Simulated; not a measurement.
**O2 (singlet): wave-function methods side by side at distance O1–O2 = 1.925 Å, 6-31G**

How much of the correlation energy of O2 (singlet) does each wave-function method recover here?

The runs use an electronic-structure code, Gaussian basis; 6-31G, core rule «outside noble gas», up to 2 orbitals frozen.

To be run: UHF; CCSD(T) on RHF; CCSD(T) on UHF; BCCD(T) on RHF; CISD; CCSDT(Q) on RHF; CCSDT(Q) on UHF; CISDTQ; CCSDTQ on RHF; CASSCF and MRCISD+Q, 2 electrons in 2 orbitals; CASSCF and NEVPT2, 2 electrons in 2 orbitals; CASSCF and MRCISD+Q, 12 electrons in 8 orbitals; CASSCF and NEVPT2, 12 electrons in 8 orbitals; Full CI.

43 further runs of the same task are left out: 10 for a known fault of the program, 26 that didn't finish, 7 set aside as unsound or not needed.

## (1) What is computed

The geometry derives from a PBE0/def2-TZVP stationary point (not a proven minimum). One bond is set to the value named and the two fragments are kept rigid.

2 atoms, charge 0, spin multiplicity 1.

Atoms are counted from 1 here; the program's logs count them from 0.

No contacts short enough for the rule that draws bonds.

In the tables R marks a restricted determinant and U an unrestricted one; 'pair' is the active space of 2 electrons in 2 orbitals; 'valence' is the active space of 12 electrons in 8 orbitals; energies count from the table's Hartree-Fock row.

## (2) UHF

Contents of in.yaml:

```yaml
crystal:
  periodic: [false, false, false]
  atoms:
    - {symbol: O, position_ang: [0.000000, 0.000000, 0.000000]}
    - {symbol: O, position_ang: [0.000000, 0.000000, 1.925000]}
basis:
  gaussian: {orbitals: 6-31G}
magnetization: {spin_polarized: true, initial_magnetization: 0}
hamiltonian: {xc: hf}
output: {orbitals: {seedname: orbitals}}
```

The run is started by

```bash
$ dft run in.yaml --threads 1 --pin off --events-out ev --progress --plain --max-ram 2393MiB
```

Standard output:

```text
Functional definition: HF
  name "HF"
  cite "Fock, Z. Phys. 61, 126 (1930) doi:10.1007/BF01340294"
  parent pbe
  exchange = exact_x
  correlation = 0
150 factors; integrals over basis functions are off by at most 2.3e-4 eV
mean field evaluation 1: about -4059.6239 eV, gradient 7.8e0 eV
mean field evaluation 2: about -4059.6252 eV, gradient 7.7e0 eV
mean field evaluation 4: about -4060.0454 eV, gradient 8.3e-1 eV
mean field evaluation 8: about -4060.0429 eV, gradient 2.2e-3 eV
mean field evaluation 16: about -4061.1270 eV, gradient 6.8e0 eV
mean field evaluation 32: about -4069.4538 eV, gradient 5.5e-3 eV
mean field evaluation 64: about -4067.3089 eV, gradient 4.7e-1 eV
mean field evaluation 96: about -4069.3999 eV, gradient 7.9e-2 eV
mean field evaluation 128: about -4069.3562 eV, gradient 1.7e0 eV
mean field evaluation 160: about -4061.3180 eV, gradient 3.4e0 eV
mean field evaluation 192: about -4060.6179 eV, gradient 1.6e1 eV
mean field -4069.45377723 eV, -149.5496679382 hartree, gradient 1.8e-6 eV, S^2 1.885807; 12 other end points of the search recorded, 0 dependent functions left out
reference -4069.45377723 eV, -149.5496679382 hartree; 8, 8 occupied and 10, 10 virtual orbitals, 150 factors
Total energy: -4069.45377723 eV, -149.5496679382 hartree
```

Run time: 0.24 s. Hardware: 1 thread of Arm Neoverse V2, shared host.

From the report: ⟨S²⟩ of the determinant 1.886 (pure singlet: 0.00). The determinant is far from a pure spin state, so its energy mixes those of several spin states (harmless only where they are near-degenerate, as at dissociation).

The unrestricted solution breaks the spin symmetry, so the restricted determinant is unstable here.

## (3) CCSD(T) on RHF

Contents of in.yaml:

```yaml
crystal:
  periodic: [false, false, false]
  atoms:
    - {symbol: O, position_ang: [0.000000, 0.000000, 0.000000]}
    - {symbol: O, position_ang: [0.000000, 0.000000, 1.925000]}
basis:
  gaussian: {orbitals: 6-31G}
magnetization: {spin_polarized: false}
correlation: {method: ccsd_t, electrons: outside_noble_gas}
output: {forces: true}
```

Launched as before.

Standard output (excerpt; [...] marks lines left out):

```text
Functional definition: HF
  name "HF"
  cite "Fock, Z. Phys. 61, 126 (1930) doi:10.1007/BF01340294"
  parent pbe
[...]
150 factors; integrals over basis functions are off by at most 2.3e-4 eV
[...]
mean field -4063.34308548 eV, -149.3251041584 hartree, gradient 2.6e-6 eV, S^2 0.000000; 16 other end points of the search recorded, 0 dependent functions left out; unrestricted orbitals would lower it
[...]
determinant -4063.34308548 eV, -149.3251041584 hartree, with singles and doubles -4067.97740024 eV, -149.4954120845 hartree
determinant -4062.14769971 eV, -149.2811745418 hartree, with singles and doubles -4066.80719519 eV, -149.4524078423 hartree
determinant -4061.14967003 eV, -149.2444976276 hartree, with singles and doubles -4065.73452716 eV, -149.4129880191 hartree
determinant -4060.74179815 eV, -149.2295086123 hartree, with singles and doubles -4065.15935883 eV, -149.3918509731 hartree
[...]
unrestricted determinant -4069.45377723 eV, -149.5496679382 hartree, S^2 1.8858
2 core orbitals not correlated: weight in the atoms' cores, before any rotation towards them, 1.000 or more for the frozen orbitals, at most 0.000 for the correlated occupied ones
reference -4060.04292353 eV, -149.2038254439 hartree; 6, 6 occupied and 10, 10 virtual orbitals, 150 factors
second order -15.58527396 eV of doubles, -0.00000000 eV of singles
cycle   1  -9.83089267 eV  change   -6.3e-1 eV  update   1.1e-1
[...]
cycle  27  -12.46607229 eV  change   -2.0e-6 eV  update   4.7e-7
perturbative correction -1.34612258 eV, -0.0494690925 hartree
WARN: the results are in doubt because among natural orbitals full CI differs from the method by +0.340 eV
[...]
Total energy: -4073.85511840 eV, -149.7114142430 hartree
Atom 0 at     0.000000     0.000000     0.000000 Å, force    -0.000000     0.000000    -2.237327 eV/Å
Atom 1 at     0.000000     0.000000     1.925000 Å, force    -0.000000    -0.000000     2.237327 eV/Å
Dipole moment:     0.000000    -0.000000     0.000000 e Å
In doubt: among natural orbitals full CI differs from the method by +0.340 eV
```

Run time: 0.66 s. Hardware: 1 thread of Arm Neoverse V2, shared host.

From the report: correlation -13.8122 eV; T1 0.031; largest double amplitude 0.61. Mind the lines of doubt at the end of the log.

## (4) CCSD(T) on UHF

Edit in.yaml of step 3 so:

```diff
@@ -7,3 +7,3 @@
   gaussian: {orbitals: 6-31G}
-magnetization: {spin_polarized: false}
+magnetization: {spin_polarized: true, initial_magnetization: 0}
 correlation: {method: ccsd_t, electrons: outside_noble_gas}
```

The command is unchanged.

Standard output (excerpt; [...] marks lines left out):

```text
Functional definition: HF
  name "HF"
  cite "Fock, Z. Phys. 61, 126 (1930) doi:10.1007/BF01340294"
  parent pbe
[...]
150 factors; integrals over basis functions are off by at most 2.3e-4 eV
[...]
mean field -4069.45377723 eV, -149.5496679382 hartree, gradient 2.4e-6 eV, S^2 1.885807; 28 other end points of the search recorded, 0 dependent functions left out
determinant -4069.45377723 eV, -149.5496679382 hartree, with singles and doubles -4073.02727671 eV, -149.6809916221 hartree
determinant -4069.38623793 eV, -149.5471859149 hartree, with singles and doubles -4072.92991045 eV, -149.6774134781 hartree
determinant -4068.72232952 eV, -149.5227877307 hartree, with singles and doubles -4072.07233992 eV, -149.6458983422 hartree
determinant -4067.65675988 eV, -149.4836287687 hartree, with singles and doubles -4070.77515051 eV, -149.5982275108 hartree
[...]
determinant -4069.38623793 eV, -149.5471859149 hartree, with singles and doubles -4073.04220865 eV, -149.6815403607 hartree
2 core orbitals not correlated: weight in the atoms' cores, before any rotation towards them, 1.000 or more for the frozen orbitals, at most 0.000 for the correlated occupied ones
reference -4069.45377723 eV, -149.5496679382 hartree; 6, 6 occupied and 10, 10 virtual orbitals, 150 factors
second order -2.89918855 eV of doubles, -0.00000000 eV of singles
cycle   1  -3.67838983 eV  change   -1.6e-6 eV  update   4.7e-6
[...]
cycle   5  -3.67837766 eV  change    1.9e-7 eV  update   5.1e-8
perturbative correction -0.11103815 eV, -0.0040805766 hartree
[...]
Total energy: -4073.24319303 eV, -149.6889264006 hartree
Atom 0 at     0.000000     0.000000     0.000000 Å, force     0.000000     0.000000     1.673125 eV/Å
Atom 1 at     0.000000     0.000000     1.925000 Å, force    -0.000000     0.000000    -1.673125 eV/Å
Dipole moment:    -0.000000     0.000000    -0.000000 e Å
```

Wall time 1.6 s (1 thread of Arm Neoverse V2, shared host).

From the report: ⟨S²⟩ of the determinant 1.886 (pure singlet: 0.00); correlation -3.7894 eV; T1 0.046; largest double amplitude 0.24. The determinant is far from a pure spin state, so its energy mixes those of several spin states (harmless only where they are near-degenerate, as at dissociation).

## (5) BCCD(T) on RHF

Contents of in.yaml:

```yaml
crystal:
  periodic: [false, false, false]
  atoms:
    - {symbol: O, position_ang: [0.000000, 0.000000, 0.000000]}
    - {symbol: O, position_ang: [0.000000, 0.000000, 1.925000]}
basis:
  gaussian: {orbitals: 6-31G}
magnetization: {spin_polarized: false}
correlation: {method: bccd_t, electrons: outside_noble_gas}
```

Launched as before.

Standard output (excerpt; [...] marks lines left out):

```text
Functional definition: HF
  name "HF"
  cite "Fock, Z. Phys. 61, 126 (1930) doi:10.1007/BF01340294"
  parent pbe
[...]
150 factors; integrals over basis functions are off by at most 2.3e-4 eV
[...]
mean field -4063.34308548 eV, -149.3251041584 hartree, gradient 2.6e-6 eV, S^2 0.000000; 16 other end points of the search recorded, 0 dependent functions left out; unrestricted orbitals would lower it
[...]
determinant -4063.34308548 eV, -149.3251041584 hartree, with singles and doubles -4067.97740024 eV, -149.4954120845 hartree
determinant -4062.14769971 eV, -149.2811745418 hartree, with singles and doubles -4066.80719519 eV, -149.4524078423 hartree
determinant -4061.14967003 eV, -149.2444976276 hartree, with singles and doubles -4065.73452716 eV, -149.4129880191 hartree
determinant -4060.74179815 eV, -149.2295086123 hartree, with singles and doubles -4065.15935883 eV, -149.3918509731 hartree
[...]
determinant -4060.04292353 eV, -149.2038254439 hartree, with singles and doubles -4072.50901770 eV, -149.6619459548 hartree
determinant -4060.04292353 eV, -149.2038254439 hartree, with singles and doubles -4072.50902785 eV, -149.6619463277 hartree
unrestricted determinant -4069.45377723 eV, -149.5496679382 hartree, S^2 1.8858
2 core orbitals not correlated: weight in the atoms' cores, before any rotation towards them, 1.000 or more for the frozen orbitals, at most 0.000 for the correlated occupied ones
reference -4060.04292353 eV, -149.2038254439 hartree; 6, 6 occupied and 10, 10 virtual orbitals, 150 factors
second order -15.58527396 eV of doubles, -0.00000000 eV of singles
cycle   1  -12.31993694 eV  change    1.5e-1 eV  update   1.4e-2
[...]
cycle  21  -12.51880634 eV  change    4.4e-7 eV  update   5.7e-7
perturbative correction -1.42087436 eV, -0.0522161698 hartree
WARN: the results are in doubt because among natural orbitals full CI differs from the method by +0.300 eV
Total energy: -4073.98260423 eV, -149.7160992610 hartree
In doubt: among natural orbitals full CI differs from the method by +0.300 eV
```

It took 0.75 s on 1 thread of Arm Neoverse V2, shared host.

From the report: correlation -13.9397 eV; largest double amplitude 0.63. Mind the lines of doubt at the end of the log.

## (6) CISD

Contents of in.yaml:

```yaml
crystal:
  periodic: [false, false, false]
  atoms:
    - {symbol: O, position_ang: [0.000000, 0.000000, 0.000000]}
    - {symbol: O, position_ang: [0.000000, 0.000000, 1.925000]}
basis:
  gaussian: {orbitals: 6-31G}
correlation: {active_space: {ras: {orbitals: [6, 0, 10], electrons: 12, max_holes: 2, max_particles: 2}, fixed_orbitals: true}}
```

Same command.

Standard output (excerpt; [...] marks lines left out):

```text
Functional definition: HF
  name "HF"
  cite "Fock, Z. Phys. 61, 126 (1930) doi:10.1007/BF01340294"
  parent pbe
[...]
150 factors; integrals over basis functions are off by at most 2.3e-4 eV
[...]
mean field -4063.34308548 eV, -149.3251041584 hartree, gradient 2.6e-6 eV, S^2 0.000000; 15 other end points of the search recorded, 0 dependent functions left out
reference -4063.34308548 eV, -149.3251041584 hartree; 8, 8 occupied and 10, 10 virtual orbitals, 150 factors
state -4070.22447593 eV, -149.5779905930 hartree
Total energy: -4070.22447593 eV, -149.5779905930 hartree
```

It took 0.39 s on 1 thread of Arm Neoverse V2, shared host.

From the report: 1,391 determinants.

## (7) CCSDT(Q) on RHF

Contents of in.yaml:

```yaml
crystal:
  periodic: [false, false, false]
  atoms:
    - {symbol: O, position_ang: [0.000000, 0.000000, 0.000000]}
    - {symbol: O, position_ang: [0.000000, 0.000000, 1.925000]}
basis:
  gaussian: {orbitals: 6-31G}
magnetization: {spin_polarized: false}
correlation: {method: ccsdt_q, electrons: outside_noble_gas}
```

Launched as before.

Standard output (excerpt; [...] marks lines left out):

```text
Functional definition: HF
  name "HF"
  cite "Fock, Z. Phys. 61, 126 (1930) doi:10.1007/BF01340294"
  parent pbe
[...]
267 factors; integrals over basis functions are off by at most 2.6e-8 eV
[...]
mean field -4063.34330562 eV, -149.3251122485 hartree, gradient 7.8e-7 eV, S^2 0.000000; 16 other end points of the search recorded, 0 dependent functions left out; unrestricted orbitals would lower it
[...]
determinant -4063.34330562 eV, -149.3251122485 hartree, with singles and doubles -4067.97770972 eV, -149.4954234578 hartree
determinant -4062.14792328 eV, -149.2811827579 hartree, with singles and doubles -4066.80758083 eV, -149.4524220142 hartree
determinant -4061.14995464 eV, -149.2445080866 hartree, with singles and doubles -4065.73490197 eV, -149.4130017934 hartree
determinant -4060.74212307 eV, -149.2295205528 hartree, with singles and doubles -4065.15977870 eV, -149.3918664030 hartree
[...]
determinant -4060.04309667 eV, -149.2038318065 hartree, with singles and doubles -4072.50921659 eV, -149.6619532636 hartree
determinant -4060.04309667 eV, -149.2038318065 hartree, with singles and doubles -4072.50922269 eV, -149.6619534881 hartree
[...]
unrestricted determinant -4069.45397503 eV, -149.5496752074 hartree, S^2 1.8858
2 core orbitals not correlated: weight in the atoms' cores, before any rotation towards them, 1.000 or more for the frozen orbitals, at most 0.000 for the correlated occupied ones
reference -4060.04309667 eV, -149.2038318065 hartree; 6, 6 occupied and 10, 10 virtual orbitals, 267 factors
second order -15.58543775 eV of doubles, -0.00000000 eV of singles
cycle   1  -9.83097466 eV  change   -6.3e-1 eV  update   1.2e-1
[...]
cycle  49  -13.36032526 eV  change    4.9e-7 eV  update   4.8e-7
perturbative correction -0.06604307 eV, -0.0024270381 hartree
WARN: these amplitudes may be one of several solutions (largest doubles amplitude 0.68, level shift 11.71 eV)
Total energy: -4073.46946500 eV, -149.6972417418 hartree
```

It took 2.2 s on 1 thread of Arm Neoverse V2, shared host.

From the report: correlation -13.4264 eV; T1 0.030; largest double amplitude 0.68. The report flags that the cluster equations may have other roots.

## (8) CCSDT(Q) on UHF

Edit in.yaml of step 7 so:

```diff
@@ -7,3 +7,3 @@
   gaussian: {orbitals: 6-31G}
-magnetization: {spin_polarized: false}
+magnetization: {spin_polarized: true, initial_magnetization: 0}
 correlation: {method: ccsdt_q, electrons: outside_noble_gas}
```

Same command.

Standard output (excerpt; [...] marks lines left out):

```text
Functional definition: HF
  name "HF"
  cite "Fock, Z. Phys. 61, 126 (1930) doi:10.1007/BF01340294"
  parent pbe
[...]
267 factors; integrals over basis functions are off by at most 2.6e-8 eV
[...]
mean field -4069.45397503 eV, -149.5496752074 hartree, gradient 2.3e-6 eV, S^2 1.885810; 27 other end points of the search recorded, 0 dependent functions left out
determinant -4069.45397503 eV, -149.5496752074 hartree, with singles and doubles -4073.02753084 eV, -149.6810009612 hartree
determinant -4069.38643532 eV, -149.5471931689 hartree, with singles and doubles -4072.93016038 eV, -149.6774226628 hartree
determinant -4068.72257268 eV, -149.5227966669 hartree, with singles and doubles -4072.07266554 eV, -149.6459103087 hartree
determinant -4067.65701550 eV, -149.4836381627 hartree, with singles and doubles -4070.77547870 eV, -149.5982395715 hartree
[...]
determinant -4060.04309667 eV, -149.2038318065 hartree, with singles and doubles -4072.17573792 eV, -149.6496981487 hartree
determinant -4069.45397503 eV, -149.5496752074 hartree, with singles and doubles -4073.13241547 eV, -149.6848554004 hartree
determinant -4069.38643532 eV, -149.5471931689 hartree, with singles and doubles -4073.04245078 eV, -149.6815492590 hartree
2 core orbitals not correlated: weight in the atoms' cores, before any rotation towards them, 1.000 or more for the frozen orbitals, at most 0.000 for the correlated occupied ones
reference -4069.45397503 eV, -149.5496752074 hartree; 6, 6 occupied and 10, 10 virtual orbitals, 267 factors
second order -2.89926523 eV of doubles, -0.00000000 eV of singles
cycle   1  -3.22923224 eV  change   -3.3e-1 eV  update   5.3e-2
[...]
cycle 109  -3.90926323 eV  change    1.1e-6 eV  update   3.4e-7
perturbative correction -0.04763473 eV, -0.0017505441 hartree
WARN: these amplitudes may be one of several solutions (largest doubles amplitude 0.58, level shift 0.00 eV)
Total energy: -4073.41087300 eV, -149.6950885256 hartree
```

Run time: 6 s. Hardware: 1 thread of Arm Neoverse V2, shared host.

From the report: ⟨S²⟩ of the determinant 1.886 (pure singlet: 0.00); correlation -3.9569 eV; T1 0.062; largest double amplitude 0.58. The determinant is far from a pure spin state, so its energy mixes those of several spin states (harmless only where they are near-degenerate, as at dissociation). The report flags that the cluster equations may have other roots.

## (9) CISDTQ

Contents of in.yaml:

```yaml
crystal:
  periodic: [false, false, false]
  atoms:
    - {symbol: O, position_ang: [0.000000, 0.000000, 0.000000]}
    - {symbol: O, position_ang: [0.000000, 0.000000, 1.925000]}
basis:
  gaussian: {orbitals: 6-31G}
correlation: {active_space: {ras: {orbitals: [6, 0, 10], electrons: 12, max_holes: 4, max_particles: 4}, fixed_orbitals: true}}
```

Same command.

Standard output (excerpt; [...] marks lines left out):

```text
Functional definition: HF
  name "HF"
  cite "Fock, Z. Phys. 61, 126 (1930) doi:10.1007/BF01340294"
  parent pbe
[...]
150 factors; integrals over basis functions are off by at most 2.3e-4 eV
[...]
mean field -4063.34308548 eV, -149.3251041584 hartree, gradient 2.6e-6 eV, S^2 0.000000; 15 other end points of the search recorded, 0 dependent functions left out
reference -4063.34308548 eV, -149.3251041584 hartree; 8, 8 occupied and 10, 10 virtual orbitals, 150 factors
state -4073.24938424 eV, -149.6891539233 hartree
Total energy: -4073.24938424 eV, -149.6891539233 hartree
```

It took 4.4 s on 1 thread of Arm Neoverse V2, shared host.

From the report: 210,368 determinants.

## (10) CCSDTQ on RHF

Contents of in.yaml:

```yaml
crystal:
  periodic: [false, false, false]
  atoms:
    - {symbol: O, position_ang: [0.000000, 0.000000, 0.000000]}
    - {symbol: O, position_ang: [0.000000, 0.000000, 1.925000]}
basis:
  gaussian: {orbitals: 6-31G}
magnetization: {spin_polarized: false}
correlation: {method: ccsdtq, electrons: outside_noble_gas}
```

Same command.

Standard output (excerpt; [...] marks lines left out):

```text
Functional definition: HF
  name "HF"
  cite "Fock, Z. Phys. 61, 126 (1930) doi:10.1007/BF01340294"
  parent pbe
[...]
267 factors; integrals over basis functions are off by at most 2.6e-8 eV
[...]
mean field -4063.34330562 eV, -149.3251122485 hartree, gradient 7.8e-7 eV, S^2 0.000000; 16 other end points of the search recorded, 0 dependent functions left out; unrestricted orbitals would lower it
[...]
determinant -4063.34330562 eV, -149.3251122485 hartree, with singles and doubles -4067.97770972 eV, -149.4954234578 hartree
determinant -4062.14792328 eV, -149.2811827579 hartree, with singles and doubles -4066.80758083 eV, -149.4524220142 hartree
determinant -4061.14995464 eV, -149.2445080866 hartree, with singles and doubles -4065.73490197 eV, -149.4130017934 hartree
determinant -4060.74212307 eV, -149.2295205528 hartree, with singles and doubles -4065.15977870 eV, -149.3918664030 hartree
[...]
determinant -4060.04309667 eV, -149.2038318065 hartree, with singles and doubles -4072.02741604 eV, -149.6442474203 hartree
determinant -4060.04309667 eV, -149.2038318065 hartree, with singles and doubles -4072.50921659 eV, -149.6619532636 hartree
determinant -4060.04309667 eV, -149.2038318065 hartree, with singles and doubles -4072.50922269 eV, -149.6619534881 hartree
[...]
unrestricted determinant -4069.45397503 eV, -149.5496752074 hartree, S^2 1.8858
2 core orbitals not correlated: weight in the atoms' cores, before any rotation towards them, 1.000 or more for the frozen orbitals, at most 0.000 for the correlated occupied ones
reference -4060.04309667 eV, -149.2038318065 hartree; 6, 6 occupied and 10, 10 virtual orbitals, 267 factors
second order -15.58543775 eV of doubles, -0.00000000 eV of singles
cycle   1  -9.83097592 eV  change   -6.3e-1 eV  update   1.3e-1
[...]
cycle  65  -13.34452209 eV  change    3.3e-7 eV  update   5.7e-7
WARN: these amplitudes may be one of several solutions (largest doubles amplitude 0.67, level shift 11.71 eV)
Total energy: -4073.38761876 eV, -149.6942339481 hartree
```

Run time: 27 s. Hardware: 1 thread of Arm Neoverse V2, shared host; peak memory 0.28 GiB.

From the report: correlation -13.3445 eV; T1 0.029; largest double amplitude 0.67. The report flags that the cluster equations may have other roots.

[end of part 1 of 2]
